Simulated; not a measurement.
**LiH₂+ (singlet): wave-function methods side by side at scale of all distances = 1.000, cc-pVQZ**

Aim: climb from Hartree-Fock through coupled cluster for LiH₂+ (singlet) at one geometry and basis, and see what each rung misses.

Program: an electronic-structure code, Gaussian basis. Level of theory: cc-pVQZ, core rule «outside noble gas», up to 1 orbitals frozen. These are calculated values, not measurements.

Plan: UHF; CCSD(T) on RHF; BCCD(T) on RHF; Full CI in the symmetry of the determinant.

22 further runs of the same task are left out: 19 that didn't finish, 3 set aside as unsound or not needed. Runs told in other sessions of the task aren't counted.

### Step 1. What is computed

The geometry derives from a PBE0/def2-TZVP stationary point (not a proven minimum). All distances are scaled together.

3 atoms, charge 1, spin multiplicity 1.

Atoms are counted from 1 here; the program's logs count them from 0.

Bond lengths: Li1–H2 1.990 Å, Li1–H3 1.990 Å, H2–H3 0.754 Å. Angles: H2–Li1–H3 21.8°, Li1–H2–H3 79.1°, Li1–H3–H2 79.1°.

In the tables R marks a restricted determinant and U an unrestricted one; energies count from the table's Hartree-Fock row.

### Step 2. UHF

Input file in.yaml:

```yaml
crystal:
  periodic: [false, false, false]
  atoms:
    - {symbol: Li, position_ang: [0.000000, 0.000000, -0.439732]}
    - {symbol: H, position_ang: [0.000000, 0.377117, 1.514067]}
    - {symbol: H, position_ang: [0.000000, -0.377117, 1.514067]}
basis:
  gaussian: {orbitals: cc-pVQZ}
total_charge: 1
magnetization: {spin_polarized: true, initial_magnetization: 0}
hamiltonian: {xc: hf}
output: {orbitals: {seedname: orbitals}}
```

Run with:

```console
$ dft run in.yaml --threads 1 --pin off --events-out ev --progress --plain --max-ram 2393MiB
```

Standard output:

```text
Functional definition: HF
  name "HF"
  cite "Fock, Z. Phys. 61, 126 (1930) doi:10.1007/BF01340294"
  parent pbe
  exchange = exact_x
  correlation = 0
318 factors; their error is unknown
mean field evaluation 1: about -227.9256 eV, gradient 3.6e0 eV
mean field evaluation 2: about -228.0063 eV, gradient 6.8e-1 eV
mean field evaluation 4: about -228.0058 eV, gradient 9.4e-2 eV
mean field evaluation 8: about -227.9211 eV, gradient 3.6e0 eV
mean field -228.00589251 eV, -8.3790620018 hartree, gradient 4.1e-6 eV, S^2 0.000000; 0 other end points of the search recorded, 0 dependent functions left out
reference -228.00589251 eV, -8.3790620018 hartree; 2, 2 occupied and 113, 113 virtual orbitals, 318 factors
Total energy: -228.00589251 eV, -8.3790620018 hartree
```

Run time: 0.3 s. Hardware: 1 thread of Intel Xeon at 2.60GHz, shared host.

From the report: ⟨S²⟩ of the determinant 0.000 (pure singlet: 0.00).

The unrestricted search falls back on the restricted solution.

### Step 3. CCSD(T) on RHF

in.yaml: that of step 2 with these lines changed.

```diff
@@ -9,4 +9,4 @@
 total_charge: 1
-magnetization: {spin_polarized: true, initial_magnetization: 0}
-hamiltonian: {xc: hf}
-output: {orbitals: {seedname: orbitals}}
+magnetization: {spin_polarized: false}
+correlation: {method: ccsd_t, electrons: outside_noble_gas}
+output: {forces: true}
```

Launched as before.

Standard output, cut to the lines that bear on the results:

```text
Functional definition: HF
  name "HF"
  cite "Fock, Z. Phys. 61, 126 (1930) doi:10.1007/BF01340294"
  parent pbe
[...]
636 factors; integrals over basis functions are off by at most 1.3e-3 eV
[...]
mean field -228.00588894 eV, -8.3790618706 hartree, gradient 4.5e-7 eV, S^2 0.000000; 0 other end points of the search recorded, 0 dependent functions left out
1 core orbitals not correlated: weight in the atoms' cores, before any rotation towards them, 1.000 or more for the frozen orbitals, at most 0.000 for the correlated occupied ones
reference -228.00588894 eV, -8.3790618706 hartree; 1, 1 occupied and 113, 113 virtual orbitals, 636 factors
second order -0.90288617 eV of doubles, -0.00000000 eV of singles
cycle   1  -1.03269117 eV  change   -1.3e-1 eV  update   2.5e-2
[...]
cycle   8  -1.09946955 eV  change   -6.6e-7 eV  update   8.7e-7
perturbative correction -0.00000000 eV, -0.0000000000 hartree
[...]
Total energy: -229.10535849 eV, -8.4194666313 hartree
Atom 0 at     0.000000     0.000000    -0.439732 Å, force    -0.000000    -0.000000    -0.086978 eV/Å
Atom 1 at     0.000000     0.377117     1.514067 Å, force    -0.000000    -0.128105     0.043489 eV/Å
Atom 2 at     0.000000    -0.377117     1.514067 Å, force     0.000000     0.128105     0.043489 eV/Å
Dipole moment:    -0.000000    -0.000000    -0.636849 e Å
```

It took 9 s on 1 thread of Intel Xeon at 2.60GHz, shared host; peak memory 0.72 GiB.

From the report: correlation -1.0995 eV; T1 0.005; largest double amplitude 0.02.

### Step 4. BCCD(T) on RHF

in.yaml: that of step 3 with these lines changed.

```diff
@@ -10,3 +10,2 @@
 magnetization: {spin_polarized: false}
-correlation: {method: ccsd_t, electrons: outside_noble_gas}
-output: {forces: true}
+correlation: {method: bccd_t, electrons: outside_noble_gas}
```

Launched as before.

Standard output, cut to the lines that bear on the results:

```text
Functional definition: HF
  name "HF"
  cite "Fock, Z. Phys. 61, 126 (1930) doi:10.1007/BF01340294"
  parent pbe
[...]
636 factors; integrals over basis functions are off by at most 1.3e-3 eV
[...]
mean field -228.00588894 eV, -8.3790618706 hartree, gradient 4.5e-7 eV, S^2 0.000000; 0 other end points of the search recorded, 0 dependent functions left out
1 core orbitals not correlated: weight in the atoms' cores, before any rotation towards them, 1.000 or more for the frozen orbitals, at most 0.000 for the correlated occupied ones
reference -228.00588894 eV, -8.3790618706 hartree; 1, 1 occupied and 113, 113 virtual orbitals, 636 factors
second order -0.90288617 eV of doubles, -0.00000000 eV of singles
cycle   1  -1.03327604 eV  change   -1.3e-1 eV  update   2.5e-2
[...]
cycle   8  -1.09946944 eV  change   -4.4e-7 eV  update   8.0e-7
perturbative correction 0.00000000 eV, 0.0000000000 hartree
Total energy: -229.10535838 eV, -8.4194666274 hartree
```

Wall time 2.4 s (1 thread of Intel Xeon at 2.60GHz, shared host); peak memory 0.48 GiB.

From the report: correlation -1.0995 eV; largest double amplitude 0.02.

### Step 5. Full CI in the symmetry of the determinant

in.yaml: that of step 4 with these lines changed.

```diff
@@ -7,5 +7,4 @@
 basis:
-  gaussian: {orbitals: cc-pVQZ}
+  gaussian: {orbitals: cc-pVQZ, occupation: {up: {"A1": 2}, down: {"A1": 2}}}
 total_charge: 1
-magnetization: {spin_polarized: false}
-correlation: {method: bccd_t, electrons: outside_noble_gas}
+correlation: {method: fci, electrons: outside_noble_gas}
```

Launched as before.

Standard output:

```text
Functional definition: HF
  name "HF"
  cite "Fock, Z. Phys. 61, 126 (1930) doi:10.1007/BF01340294"
  parent pbe
  exchange = exact_x
  correlation = 0
1318 factors; integrals over basis functions are off by at most 1.5e-7 eV
mean field evaluation 1: about -227.9211 eV, gradient 5.1e0 eV
mean field evaluation 2: about -228.0061 eV, gradient 4.8e-2 eV
mean field evaluation 4: about -228.0059 eV, gradient 1.0e-5 eV
mean field -228.00588886 eV, -8.3790618678 hartree, gradient 3.7e-6 eV, S^2 0.000000; 0 other end points of the search recorded, 0 dependent functions left out
1 core orbitals not correlated: weight in the atoms' cores, before any rotation towards them, 1.000 or more for the frozen orbitals, at most 0.000 for the correlated occupied ones
reference -228.00588886 eV, -8.3790618678 hartree; 1, 1 occupied and 113, 113 virtual orbitals, 1318 factors
Error: with vectors over 3588 determinants and the model space of their search the run needs 2.98 GiB of the host's memory, and 2.33 GiB are given
refused for memory
```

It took 3.8 s on 1 thread of Intel Xeon at 2.60GHz, shared host; peak memory 0.66 GiB.

The run was refused for memory; it gives no energy for the table.

### Step 6. All levels against the top one

Rows without a time are mean-field rows or come out of runs for another level: lower rungs of the coupled-cluster runs, or the Hartree-Fock search. The times of RCCSD(T) include forces.

```csv
method,energy from the lowest RHF (kcal/mol),from RCCSD(T) (kcal/mol),time
RHF,0.00,+25.35,
RMP2,-20.82,+4.53,
RCCSD,-25.35,0.00,
RCCSD(T),-25.35,0,9 s
BCCD(T),-25.35,0.00,2.4 s
```

### Step 7. Results

```
                    quantity           value
RCCSD(T) from the RHF energy      -1.0995 eV
          RMP2 from RCCSD(T)  +4.53 kcal/mol
         RCCSD from RCCSD(T)   0.00 kcal/mol
               T1 diagnostic           0.005
```

In words: With two correlated electrons CCSD is exact in the basis. RMP2 recovers 82 % of the correlation energy that RCCSD(T) gives.
